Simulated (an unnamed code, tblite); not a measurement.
# The cluster CrF3: spin states and exact exchange, part 3 of 3

Aim: set other spin states of the cluster CrF3 against its doublet, on many levels of theory.

unnamed code, Gaussian basis; as each input shows.

## Step 25: Sextet, r2SCANh-D4/def2-TZVP

The input, in.yaml:

```yaml
crystal:
  periodic: [false, false, false]
  atoms:
    - {symbol: Cr, position_ang: [-0.214921, 0.330675, -0.093619]}
    - {symbol: F, position_ang: [-0.870797, 1.965973, 0.195366]}
    - {symbol: F, position_ang: [0.913490, -0.910780, 0.852037]}
    - {symbol: F, position_ang: [0.172239, -1.385868, -0.953774]}
basis:
  gaussian: {orbitals: def2-TZVP, initial_orbitals: start.molden}
magnetization: {spin_polarized: true, initial_magnetization: 5}
hamiltonian: {xc: {name: r2SCANh}, dispersion: d4}
scf: {omitted_lower_state_checks: [starts]}
output: {orbitals: {seedname: orbitals}}
```

Run with:

```sh
$ dft run in.yaml --threads 4 --pin off --events-out ev --progress --plain --max-ram 3916MiB
```

What it wrote (excerpt; [...] marks lines left out):

```text
Functional definition: r2SCANh
  name "r2SCANh"
  cite "Bursch, Neugebauer, Ehlert & Grimme, J. Chem. Phys. 156, 134105 (2022) doi:10.1063/5.0086040"
  cite "Furness, Kaplan, Ning, Perdew & Sun, J. Phys. Chem. Lett. 11, 8208 (2020) doi:10.1021/acs.jpclett.0c02405"
  cite "Furness, Kaplan, Ning, Perdew & Sun, J. Phys. Chem. Lett. 11, 9248 (2020) doi:10.1021/acs.jpclett.0c03077"
  parent r2scan
[...]
909 factors; their error is unknown
[...]
mean field -36571.35421079 eV, -1343.9724782924 hartree, gradient 3.7e-5 eV, S^2 8.768970; 0 other end points of the search recorded, 0 dependent functions left out
reference -36571.35423163 eV, -1343.9724790580 hartree; 28, 23 occupied and 110, 115 virtual orbitals, 909 factors
Total energy: -36571.36776453 eV, -1343.9729763832 hartree
Checks for a lower state left out: starts
```

Run time: 3.9 s. Hardware: 4 threads of Arm Neoverse V2, shared host.

HOMO -7.05 eV, LUMO -7.31 eV (over both spins; with the spin held, an empty level of the minority spin lies below the top filled one); ⟨S²⟩ 8.769 (pure: 8.75).

## Step 26: Sextet, ωB97M-V/def2-TZVP

in.yaml, as its differences from that of step 25:

```diff
@@ -10,3 +10,3 @@
 magnetization: {spin_polarized: true, initial_magnetization: 5}
-hamiltonian: {xc: {name: r2SCANh}, dispersion: d4}
+hamiltonian: {xc: {name: wB97M-V}}
 scf: {omitted_lower_state_checks: [starts]}
```

The command is unchanged.

What it wrote (excerpt; [...] marks lines left out):

```text
Functional definition: wB97M-V
  name "wB97M-V"
  cite "Mardirossian & Head-Gordon, J. Chem. Phys. 144, 214110 (2016) doi:10.1063/1.4952647"
  cite "Becke, J. Chem. Phys. 107, 8554 (1997) doi:10.1063/1.475007"
  cite "Vydrov & Van Voorhis, J. Chem. Phys. 133, 244103 (2010) doi:10.1063/1.3521275"
  # Of w^i u^j: cxij and so on, Table III.
[...]
  gx(w, u) = 1 - cx + cx01*u + cx10*w
[...]
927 factors; their error is unknown
175 factors; integrals over basis functions are off by at most 4.0e-5 eV
[...]
mean field -36571.89656347 eV, -1343.9924093857 hartree, gradient 2.3e-5 eV, S^2 8.762377; 0 other end points of the search recorded, 0 dependent functions left out
reference -36571.89663159 eV, -1343.9924118889 hartree; 28, 23 occupied and 110, 115 virtual orbitals, 927 factors
Total energy: -36571.89663159 eV, -1343.9924118889 hartree
Checks for a lower state left out: starts
```

Run time: 18 s. Hardware: 4 threads of Arm Neoverse V2, shared host; peak memory 0.69 GiB.

HOMO -10.19 eV, LUMO -4.52 eV (over both spins); ⟨S²⟩ 8.762 (pure: 8.75).

## Step 27: Sextet, r2SCAN0-D4/def2-TZVP

in.yaml, as its differences from that of step 26:

```diff
@@ -10,3 +10,3 @@
 magnetization: {spin_polarized: true, initial_magnetization: 5}
-hamiltonian: {xc: {name: wB97M-V}}
+hamiltonian: {xc: {name: r2SCAN0}, dispersion: d4}
 scf: {omitted_lower_state_checks: [starts]}
```

Launched as before.

What it wrote (excerpt; [...] marks lines left out):

```text
Functional definition: r2SCAN0
  name "r2SCAN0"
  cite "Bursch, Neugebauer, Ehlert & Grimme, J. Chem. Phys. 156, 134105 (2022) doi:10.1063/5.0086040"
  cite "Furness, Kaplan, Ning, Perdew & Sun, J. Phys. Chem. Lett. 11, 8208 (2020) doi:10.1021/acs.jpclett.0c02405"
  cite "Furness, Kaplan, Ning, Perdew & Sun, J. Phys. Chem. Lett. 11, 9248 (2020) doi:10.1021/acs.jpclett.0c03077"
  parent r2scan
[...]
957 factors; their error is unknown
[...]
mean field -36570.08753598 eV, -1343.9259288515 hartree, gradient 3.8e-5 eV, S^2 8.769044; 0 other end points of the search recorded, 0 dependent functions left out
reference -36570.08755375 eV, -1343.9259295045 hartree; 28, 23 occupied and 110, 115 virtual orbitals, 957 factors
Total energy: -36570.10260797 eV, -1343.9264827369 hartree
Checks for a lower state left out: starts
```

Wall time 8.5 s (4 threads of Arm Neoverse V2, shared host); peak memory 0.55 GiB.

Report: HOMO -8.14 eV, LUMO -6.43 eV (over both spins); ⟨S²⟩ 8.769 (pure: 8.75).

## Step 28: Sextet, HF/def2-TZVP

in.yaml, as its differences from that of step 27:

```diff
@@ -10,3 +10,3 @@
 magnetization: {spin_polarized: true, initial_magnetization: 5}
-hamiltonian: {xc: {name: r2SCAN0}, dispersion: d4}
+hamiltonian: {xc: hf}
 scf: {omitted_lower_state_checks: [starts]}
```

Launched as before.

What it wrote (excerpt; [...] marks lines left out):

```text
Functional definition: HF
  name "HF"
  cite "Fock, Z. Phys. 61, 126 (1930) doi:10.1007/BF01340294"
  parent pbe
[...]
1163 factors; their error is unknown
[...]
mean field -36512.02720181 eV, -1341.7922509255 hartree, gradient 1.8e-5 eV, S^2 8.771931; 0 other end points of the search recorded, 0 dependent functions left out
reference -36512.02720181 eV, -1341.7922509255 hartree; 28, 23 occupied and 110, 115 virtual orbitals, 1163 factors
Total energy: -36512.02720181 eV, -1341.7922509255 hartree
Checks for a lower state left out: starts
```

Run time: 2.2 s. Hardware: 4 threads of Arm Neoverse V2, shared host.

Report: HOMO -12.97 eV, LUMO -0.62 eV (over both spins); ⟨S²⟩ 8.772 (pure: 8.75).

## Step 29: Sextet, B2PLYP/def2-TZVP

in.yaml, as its differences from that of step 28:

```diff
@@ -10,4 +10,3 @@
 magnetization: {spin_polarized: true, initial_magnetization: 5}
-hamiltonian: {xc: hf}
+hamiltonian: {xc: {name: B2PLYP}}
 scf: {omitted_lower_state_checks: [starts]}
-output: {orbitals: {seedname: orbitals}}
```

Same command.

What it wrote (excerpt; [...] marks lines left out):

```text
Functional definition: B2PLYP
  name "B2PLYP"
  cite "Grimme, J. Chem. Phys. 124, 034108 (2006) doi:10.1063/1.2148954"
  cite "Becke, Phys. Rev. A 38, 3098 (1988) doi:10.1103/PhysRevA.38.3098"
  cite "Lee, Yang & Parr, Phys. Rev. B 37, 785 (1988) doi:10.1103/PhysRevB.37.785"
[...]
1042 factors; integrals over basis functions are off by at most 6.6e-4 eV
[...]
mean field -36556.49061270 eV, -1343.4262511374 hartree, gradient 7.3e-6 eV, S^2 8.770079; 0 other end points of the search recorded, 0 dependent functions left out
8 core orbitals not correlated: weight in the atoms' cores, before any rotation towards them, 1.000 or more for the frozen orbitals, at most 0.000 for the correlated occupied ones
reference -36556.49076846 eV, -1343.4262568617 hartree; 20, 15 occupied and 110, 115 virtual orbitals, 1042 factors
second order -35.66777358 eV of doubles, -0.00000000 eV of singles
Total energy: -36566.12106733 eV, -1343.7801638174 hartree
Checks for a lower state left out: starts
```

Wall time 4.3 s (4 threads of Arm Neoverse V2, shared host).

⟨S²⟩ 8.770 (pure: 8.75).

## Step 30: Sextet, HF/STO-3G

in.yaml, as its differences from that of step 29:

```diff
@@ -8,5 +8,6 @@
 basis:
-  gaussian: {orbitals: def2-TZVP, initial_orbitals: start.molden}
+  gaussian: {orbitals: STO-3G}
 magnetization: {spin_polarized: true, initial_magnetization: 5}
-hamiltonian: {xc: {name: B2PLYP}}
+hamiltonian: {xc: hf}
 scf: {omitted_lower_state_checks: [starts]}
+output: {orbitals: {seedname: orbitals}}
```

The command is unchanged.

What it wrote (excerpt; [...] marks lines left out):

```text
Functional definition: HF
  name "HF"
  cite "Fock, Z. Phys. 61, 126 (1930) doi:10.1007/BF01340294"
  parent pbe
[...]
461 factors; integrals over basis functions are off by at most 6.3e-4 eV
[...]
mean field -36095.48037163 eV, -1326.4844372619 hartree, gradient 2.9e-5 eV, S^2 8.776641; 0 other end points of the search recorded, 0 dependent functions left out
reference -36095.48037163 eV, -1326.4844372619 hartree; 28, 23 occupied and 5, 10 virtual orbitals, 461 factors
Total energy: -36095.48037163 eV, -1326.4844372619 hartree
Checks for a lower state left out: starts
```

Run time: 0.2 s. Hardware: 4 threads of Arm Neoverse V2, shared host.

Report: HOMO -6.33 eV, LUMO 6.01 eV (over both spins); ⟨S²⟩ 8.777 (pure: 8.75).

## Step 31: Sextet, CCSD(T)/def2-TZVP

in.yaml, as its differences from that of step 30:

```diff
@@ -8,6 +8,6 @@
 basis:
-  gaussian: {orbitals: STO-3G}
+  gaussian: {orbitals: def2-TZVP, initial_orbitals: start.molden}
 magnetization: {spin_polarized: true, initial_magnetization: 5}
-hamiltonian: {xc: hf}
-scf: {omitted_lower_state_checks: [starts]}
+correlation: {method: ccsd_t}
+scf: {omitted_lower_state_checks: [starts, cluster_reference]}
 output: {orbitals: {seedname: orbitals}}
```

Same command.

What it wrote (excerpt; [...] marks lines left out):

```text
Functional definition: HF
  name "HF"
  cite "Fock, Z. Phys. 61, 126 (1930) doi:10.1007/BF01340294"
  parent pbe
[...]
1042 factors; integrals over basis functions are off by at most 6.6e-4 eV
[...]
mean field -36512.02725335 eV, -1341.7922528195 hartree, gradient 8.5e-6 eV, S^2 8.771931; 0 other end points of the search recorded, 0 dependent functions left out
[...]
reference -36512.02725335 eV, -1341.7922528195 hartree; 20, 15 occupied and 110, 115 virtual orbitals, 1042 factors
second order -28.93492321 eV of doubles, -0.00000000 eV of singles
cycle   1  -28.56380095 eV  change    3.7e-1 eV  update   1.6e-1
[...]
cycle  26  -29.76841727 eV  change   -1.2e-5 eV  update   2.5e-5
perturbative correction -0.90536718 eV, -0.0332716302 hartree
Total energy: -36542.70103780 eV, -1342.9194936066 hartree
Checks for a lower state left out: starts, cluster_reference
```

Run time: 1.9 min. Hardware: 4 threads of Arm Neoverse V2, shared host; peak memory 2.4 GiB.

Report: Hartree-Fock HOMO -12.97 eV, LUMO -0.62 eV (over both spins); ⟨S²⟩ 8.772 (pure: 8.75); T1 0.048.

## Step 32: Sextet, RPA/def2-TZVP

in.yaml, as its differences from that of step 31:

```diff
@@ -10,4 +10,4 @@
 magnetization: {spin_polarized: true, initial_magnetization: 5}
-correlation: {method: ccsd_t}
-scf: {omitted_lower_state_checks: [starts, cluster_reference]}
-output: {orbitals: {seedname: orbitals}}
+hamiltonian: {xc: pbe}
+correlation: {method: rpa}
+scf: {omitted_lower_state_checks: [starts]}
```

The command is unchanged.

What it wrote (excerpt; [...] marks lines left out):

```text
Functional definition: PBE
  name "PBE"
  cite "Perdew, Burke & Ernzerhof, Phys. Rev. Lett. 77, 3865 (1996) doi:10.1103/PhysRevLett.77.3865"
  parent pbe
[...]
1042 factors; integrals over basis functions are off by at most 6.6e-4 eV
[...]
mean field -36562.28145200 eV, -1343.6390605565 hartree, gradient 3.3e-6 eV, S^2 8.765343; 0 other end points of the search recorded, 0 dependent functions left out
8 core orbitals not correlated: weight in the atoms' cores, before any rotation towards them, 1.000 or more for the frozen orbitals, at most 0.000 for the correlated occupied ones
reference -36508.55003741 eV, -1341.6644674908 hartree; 20, 15 occupied and 110, 115 virtual orbitals, 1042 factors
Total energy: -36555.03365301 eV, -1343.3727088565 hartree
Checks for a lower state left out: starts
```

It took 2.5 s on 4 threads of Arm Neoverse V2, shared host.

From the report: ⟨S²⟩ 8.765 (pure: 8.75).

## Step 33: Sextet less doublet

The doublet's energies are those of its earlier runs, whose logs aren't repeated here.

```
                level  sextet less doublet (kJ/mol)     time
             GFN1-xTB                        +395.0        –
             GFN2-xTB                        +462.0        –
           HF/STO-3G†                        +199.4   0.45 s
        HF/def2-TZVP†                        +105.3      5 s
    PBE-D4/def2-TZVP†                        +296.7    4.8 s
 r2SCAN-D4/def2-TZVP†                        +287.0     12 s
r2SCANh-D4/def2-TZVP†                        +271.3     14 s
   PBE0-D4/def2-TZVP†                        +255.8    7.9 s
r2SCAN0-D4/def2-TZVP†                        +249.1     19 s
   ωB97M-V/def2-TZVP†                        +254.4     41 s
    B2PLYP/def2-TZVP†                        +277.4     11 s
       RPA/def2-TZVP†                        +242.2    5.7 s
       MP2/def2-TZVP†                        +291.7         
      CCSD/def2-TZVP†                        +248.0         
   CCSD(T)/def2-TZVP†                        +290.5  2.4 min
```

Times add the two runs. † marks a level with a doubtful state (flagged, unstable, out of aufbau order, or strongly spin-contaminated); such levels are left out of the summary. Tight binding without a spin term can't rank spin states. CCSD(T)/def2-TZVP is no safe reference here (spin contamination, state flagged by the program).

## Step 34: Outcome

The summary covers parts 1 to 3.

| quantity | value |
| --- | --- |
| quartet less doublet | no functional free of doubt |
| sextet less doublet | no functional free of doubt |

At every functional the quartet or the doublet is doubtful, so no splitting is quoted. At every functional the sextet or the doublet is doubtful, so no splitting is quoted. These are electronic energies, without zero-point motion, entropy or surroundings.
